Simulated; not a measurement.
# SiCl (doublet): one geometry, many settings at distance Si1–Cl2 = 1.621 Å

What do other methods and options give for SiCl (doublet) at this geometry, and how long do they take?

Method: the settings change from run to run; program: unnamed code, Gaussian basis.

33 further runs of the same task are left out: 2 for a known fault of the program, 28 that didn't finish, 3 set aside as unsound or not needed. Runs told in other sessions of the task aren't counted.

### Step 1. What is computed

The geometry derives from a PBE0/def2-TZVP stationary point (not a proven minimum). One bond is set to the value named and the two fragments are kept rigid.

2 atoms, charge 0, spin multiplicity 2.

Atoms are counted from 1 here; the program's logs count them from 0.

Bond lengths: Si1–Cl2 1.621 Å.

Coordinates:

```
Si    0.0000    0.0000    0.0000
Cl    0.0000    0.0000    1.6210
```

### Step 2. CASCI(5,5)/6-31G

Input file in.yaml:

```yaml
crystal:
  periodic: [false, false, false]
  atoms:
    - {symbol: Si, position_ang: [0.000000, 0.000000, 0.000000]}
    - {symbol: Cl, position_ang: [0.000000, 0.000000, 1.621000]}
basis:
  gaussian: {orbitals: 6-31G}
magnetization: {spin_polarized: false, initial_magnetization: 1}
hamiltonian: {pseudopotentials: {relativity: none}}
correlation: {active_space: {window: {electrons: 5, orbitals: 5}, fixed_orbitals: true}}
accuracy: high
output: {forces: true}
```

Started as:

```
$ dft run in.yaml --threads 1 --pin off --events-out ev --progress --plain --max-ram 2393MiB
```

Standard output:

```text
Functional definition: HF
  name "HF"
  cite "Fock, Z. Phys. 61, 126 (1930) doi:10.1007/BF01340294"
  parent pbe
  exchange = exact_x
  correlation = 0
512 factors; integrals over basis functions are off by at most 3.1e-9 eV
mean field evaluation 1: about -20357.4583 eV, gradient 7.4e0 eV
mean field evaluation 2: about -20357.4666 eV, gradient 7.4e0 eV
mean field evaluation 4: about -20357.7933 eV, gradient 3.9e-1 eV
mean field evaluation 8: about -20357.7946 eV, gradient 3.1e-6 eV
mean field evaluation 16: about -20357.7954 eV, gradient 4.8e-4 eV
mean field -20357.79464405 eV, -748.1351541601 hartree, gradient 3.9e-8 eV, S^2 0.750000; 2 other end points of the search recorded, 0 dependent functions left out
reference -20357.79464405 eV, -748.1351541601 hartree; 16, 15 occupied and 10, 11 virtual orbitals, 512 factors
state -20358.03958379 eV, -748.1441555295 hartree
the calculation of the forces begins
Total energy: -20358.03958379 eV, -748.1441555295 hartree
Atom 0 at     0.000000     0.000000     0.000000 Å, force     0.000000     0.000000   -29.141306 eV/Å
Atom 1 at     0.000000     0.000000     1.621000 Å, force    -0.000000    -0.000000    29.141306 eV/Å
Dipole moment:     0.000000     0.000000     0.136503 e Å
```

Wall time 0.45 s (1 thread of AMD EPYC 9R45, shared host).

From the report: 28 determinants; active occupations 2.00, 1.97, 1.00, 0.03, 0.00.

### Step 3. NEVPT2(1,8)/6-31G

Input file in.yaml:

```yaml
crystal:
  periodic: [false, false, false]
  atoms:
    - {symbol: Si, position_ang: [0.000000, 0.000000, 0.000000]}
    - {symbol: Cl, position_ang: [0.000000, 0.000000, 1.621000]}
basis:
  gaussian: {orbitals: 6-31G}
magnetization: {spin_polarized: false, initial_magnetization: 1}
correlation: {method: sc_nevpt2, electrons: outside_noble_gas, active_space: {window: {electrons: 1, orbitals: 8}, states: [{multiplicity: 2, weights: [0.5, 1, 1, 1]}]}}
```

Launched as before.

Standard output, cut to the lines that bear on the results:

```text
Functional definition: HF
  name "HF"
  cite "Fock, Z. Phys. 61, 126 (1930) doi:10.1007/BF01340294"
  parent pbe
[...]
501 factors; integrals over basis functions are off by at most 5.2e-8 eV
[...]
mean field -20357.79464404 eV, -748.1351541598 hartree, gradient 1.9e-6 eV, S^2 0.750000; 2 other end points of the search recorded, 0 dependent functions left out
reference -20357.79464404 eV, -748.1351541598 hartree; 16, 15 occupied and 10, 11 virtual orbitals, 501 factors
state -20357.76776804 eV, -748.1341664850 hartree
state -20357.76776804 eV, -748.1341664850 hartree
state -20353.37173144 eV, -747.9726151195 hartree
state -20349.67390084 eV, -747.8367223513 hartree
state -20357.76776804 eV, -748.1341664850 hartree; corrected -20359.45261625 eV, -748.1960835144 hartree
state -20357.76776804 eV, -748.1341664850 hartree; corrected -20359.45261625 eV, -748.1960835144 hartree
state -20353.37173144 eV, -747.9726151195 hartree; corrected -20355.36247701 eV, -748.0457736700 hartree
state -20349.67390084 eV, -747.8367223513 hartree; corrected -20351.87474048 eV, -747.9176017163 hartree
an earlier search ended where averaged states of different weights were degenerate, so these states were given the mean of their weights and the orbitals were optimised with it
WARN: 4 active orbitals are nearly empty or full. The corrections depend on them more than the energy does, and are more stable in an active space without them
Total energy: -20356.11889767 eV, -748.0735716166 hartree
```

It took 0.81 s on 1 thread of AMD EPYC 9R45, shared host.

From the report: 2 determinants; active occupations (of the averaged states) 0.29, 0.29, 0.21, 0.21, 0.00, 0.00, 0.00, 0.00. The report marks this result as in doubt.

### Step 4. CCSD on ROHF/6-31G

Input file in.yaml:

```yaml
crystal:
  periodic: [false, false, false]
  atoms:
    - {symbol: Si, position_ang: [0.000000, 0.000000, 0.000000]}
    - {symbol: Cl, position_ang: [0.000000, 0.000000, 1.621000]}
basis:
  gaussian: {orbitals: 6-31G, point_charges: [{charge: 0.50, position_ang: [2.707, 0.569, -0.168]}]}
magnetization: {spin_polarized: false, initial_magnetization: 1}
correlation: {method: ccsd, electrons: valence, diis_vectors: 1}
```

Launched as before.

Standard output, cut to the lines that bear on the results:

```text
Functional definition: HF
  name "HF"
  cite "Fock, Z. Phys. 61, 126 (1930) doi:10.1007/BF01340294"
  parent pbe
[...]
283 factors; integrals over basis functions are off by at most 8.2e-5 eV
[...]
mean field -20358.09118161 eV, -748.1460517144 hartree, gradient 2.1e-6 eV, S^2 0.750000; 5 other end points of the search recorded, 0 dependent functions left out
[...]
determinant -20358.09118161 eV, -748.1460517144 hartree, with singles and doubles -20360.24870805 eV, -748.2253393485 hartree
determinant -20357.61852619 eV, -748.1286819482 hartree, with singles and doubles -20359.77874302 eV, -748.2080684522 hartree
determinant -20358.09118161 eV, -748.1460517144 hartree, with singles and doubles -20360.24875478 eV, -748.2253410657 hartree
determinant -20357.61852619 eV, -748.1286819482 hartree, with singles and doubles -20359.77878657 eV, -748.2080700526 hartree
10 core orbitals not correlated: weight in the atoms' cores, before any rotation towards them, 1.000 or more for the frozen orbitals, at most 0.000 for the correlated occupied ones
reference -20358.09118161 eV, -748.1460517144 hartree; 6, 5 occupied and 10, 11 virtual orbitals, 283 factors
second order -1.78279070 eV of doubles, -0.01210174 eV of singles
cycle   1  -2.15757357 eV  change   -4.0e-7 eV  update   8.2e-7
Total energy: -20360.24875518 eV, -748.2253410805 hartree
```

Run time: 0.33 s. Hardware: 1 thread of AMD EPYC 9R45, shared host.

From the report: correlation -2.1576 eV; T1 0.014; largest double amplitude 0.10.

### Step 5. MRCISD+Q(relaxed)(7,5)/6-31G

Input file in.yaml:

```yaml
crystal:
  periodic: [false, false, false]
  atoms:
    - {symbol: Si, position_ang: [0.000000, 0.000000, 0.000000]}
    - {symbol: Cl, position_ang: [0.000000, 0.000000, 1.621000]}
basis:
  gaussian: {orbitals: 6-31G}
magnetization: {spin_polarized: false, initial_magnetization: 1}
hamiltonian: {pseudopotentials: {relativity: scalar}}
correlation: {method: fic_mrcisd_q_relaxed, electrons: valence, active_space: {window: {electrons: 7, orbitals: 5}}}
scf: {lower_state_search: full}
```

The command is unchanged.

Standard output, cut to the lines that bear on the results:

```text
Functional definition: HF
  name "HF"
  cite "Fock, Z. Phys. 61, 126 (1930) doi:10.1007/BF01340294"
  parent pbe
[...]
286 factors; integrals over basis functions are off by at most 8.1e-5 eV
[...]
mean field -20406.67534428 eV, -749.9314867608 hartree, gradient 1.6e-6 eV, S^2 0.750000; 7 other end points of the search recorded, 0 dependent functions left out
reference -20406.67534428 eV, -749.9314867608 hartree; 16, 15 occupied and 10, 11 virtual orbitals, 286 factors
state -20407.08324299 eV, -749.9464767619 hartree
contracted CI cycle   1: correlation 0.00000000 eV, 0.0000000000 hartree, residual 9.53e0 eV
contracted CI cycle   2: correlation -1.60942260 eV, -0.0591451897 hartree, residual 1.77e0 eV
contracted CI cycle   3: correlation -1.68120493 eV, -0.0617831418 hartree, residual 7.12e-1 eV
contracted CI cycle   4: correlation -1.69275236 eV, -0.0622075020 hartree, residual 2.48e-1 eV
contracted CI cycle   5: correlation -1.69411395 eV, -0.0622575392 hartree, residual 7.27e-2 eV
contracted CI cycle   6: correlation -1.69424027 eV, -0.0622621814 hartree, residual 2.02e-2 eV
contracted CI cycle   7: correlation -1.69425036 eV, -0.0622625525 hartree, residual 5.91e-3 eV
contracted CI cycle   8: correlation -1.69425124 eV, -0.0622625846 hartree, residual 1.85e-3 eV
contracted CI cycle   9: correlation -1.69425133 eV, -0.0622625878 hartree, residual 5.65e-4 eV
state -20407.08324299 eV, -749.9464767619 hartree; corrected -20408.84080570 eV, -750.0110660002 hartree
Total energy: -20408.84080570 eV, -750.0110660002 hartree
Relativity: scalar
```

Wall time 0.6 s (1 thread of AMD EPYC 9R45, shared host).

From the report: 14 determinants; active occupations 2.00, 1.99, 1.96, 1.00, 0.04.

### Step 6. HF (ROHF)/6-31G

Input file in.yaml:

```yaml
crystal:
  periodic: [false, false, false]
  atoms:
    - {symbol: Si, position_ang: [0.000000, 0.000000, 0.000000]}
    - {symbol: Cl, position_ang: [0.000000, 0.000000, 1.621000]}
basis:
  gaussian: {orbitals: 6-31G, point_charges: [{charge: 0.50, position_ang: [4.909, 0.384, 0.283]}]}
magnetization: {spin_polarized: false, initial_magnetization: 1}
hamiltonian: {xc: hf}
scf: {lower_state_search: light}
output: {orbitals: {seedname: orbitals}}
```

Same command.

Standard output:

```text
Functional definition: HF
  name "HF"
  cite "Fock, Z. Phys. 61, 126 (1930) doi:10.1007/BF01340294"
  parent pbe
  exchange = exact_x
  correlation = 0
283 factors; integrals over basis functions are off by at most 8.2e-5 eV
mean field evaluation 1: about -20357.4919 eV, gradient 7.4e0 eV
mean field evaluation 2: about -20357.4981 eV, gradient 7.4e0 eV
mean field evaluation 4: about -20357.8240 eV, gradient 3.9e-1 eV
mean field evaluation 8: about -20357.8261 eV, gradient 1.2e-5 eV
mean field evaluation 16: about -20357.6882 eV, gradient 3.0e0 eV
mean field evaluation 32: about -20357.7872 eV, gradient 1.2e-1 eV
mean field -20357.82608853 eV, -748.1363097233 hartree, gradient 2.8e-6 eV, S^2 0.750000; 2 other end points of the search recorded, 0 dependent functions left out
reference -20357.82608853 eV, -748.1363097233 hartree; 16, 15 occupied and 10, 11 virtual orbitals, 283 factors
Total energy: -20357.82608853 eV, -748.1363097233 hartree
```

Wall time 0.15 s (1 thread of AMD EPYC 9R45, shared host).

### Step 7. CCSD(T) on UHF/6-31G

Input file in.yaml:

```yaml
crystal:
  periodic: [false, false, false]
  atoms:
    - {symbol: Si, position_ang: [0.000000, 0.000000, 0.000000]}
    - {symbol: Cl, position_ang: [0.000000, 0.000000, 1.621000]}
basis:
  gaussian: {orbitals: 6-31G}
magnetization: {spin_polarized: true, initial_magnetization: 1}
correlation: {method: ccsd_t, electrons: all}
output: {forces: true}
```

The command is unchanged.

Standard output, cut to the lines that bear on the results:

```text
Functional definition: HF
  name "HF"
  cite "Fock, Z. Phys. 61, 126 (1930) doi:10.1007/BF01340294"
  parent pbe
[...]
283 factors; integrals over basis functions are off by at most 8.2e-5 eV
[...]
mean field -20357.81671787 eV, -748.1359653580 hartree, gradient 1.7e-6 eV, S^2 0.754157; 4 other end points of the search recorded, 0 dependent functions left out
reference -20357.81671787 eV, -748.1359653580 hartree; 16, 15 occupied and 10, 11 virtual orbitals, 283 factors
second order -1.91035763 eV of doubles, -0.00000000 eV of singles
cycle   1  -2.12080783 eV  change   -2.1e-1 eV  update   5.7e-2
[...]
cycle  11  -2.26124453 eV  change    1.6e-7 eV  update   3.6e-7
perturbative correction -0.05263407 eV, -0.0019342662 hartree
[...]
Total energy: -20360.13059647 eV, -748.2209988281 hartree
Atom 0 at     0.000000     0.000000     0.000000 Å, force     0.000000    -0.000000   -29.624505 eV/Å
Atom 1 at     0.000000     0.000000     1.621000 Å, force     0.000000    -0.000000    29.624505 eV/Å
Dipole moment:    -0.000000     0.000000     0.196735 e Å
```

It took 1.2 s on 1 thread of AMD EPYC 9R45, shared host.

From the report: ⟨S²⟩ of the determinant 0.754 (pure doublet: 0.75); correlation -2.3139 eV; T1 0.007; largest double amplitude 0.10.

### Step 8. All runs side by side

 † marks a result that the program doubts.

```
                                        level         correlated  functions  energy (eV)    time
                             CASCI(5,5)/6-31G                            26  -20358.0396  0.45 s
 NEVPT2(1,8)/6-31G (mean of several states) †  outside noble gas         26  -20356.1189  0.81 s
   CCSD on ROHF/6-31G (beside a point charge)            valence         26  -20360.2488  0.33 s
MRCISD+Q(relaxed)(7,5)/6-31G (relativity set)            valence         26  -20408.8408   0.6 s
      HF (ROHF)/6-31G (beside a point charge)                            26  -20357.8261  0.15 s
                         CCSD(T) on UHF/6-31G                all         26  -20360.1306   1.2 s
```

### Step 9. Summary of results

```
quantity                                            value
    runs                                                6
quickest  HF (ROHF)/6-31G (beside a point charge), 0.15 s
 slowest                      CCSD(T) on UHF/6-31G, 1.2 s
```

Total energies in different bases, with other cores or another treatment of relativity can't be set against each other. CCSD(T) on UHF/6-31G took 8 times as long as HF (ROHF)/6-31G (beside a point charge); the jobs differ in more than the method.
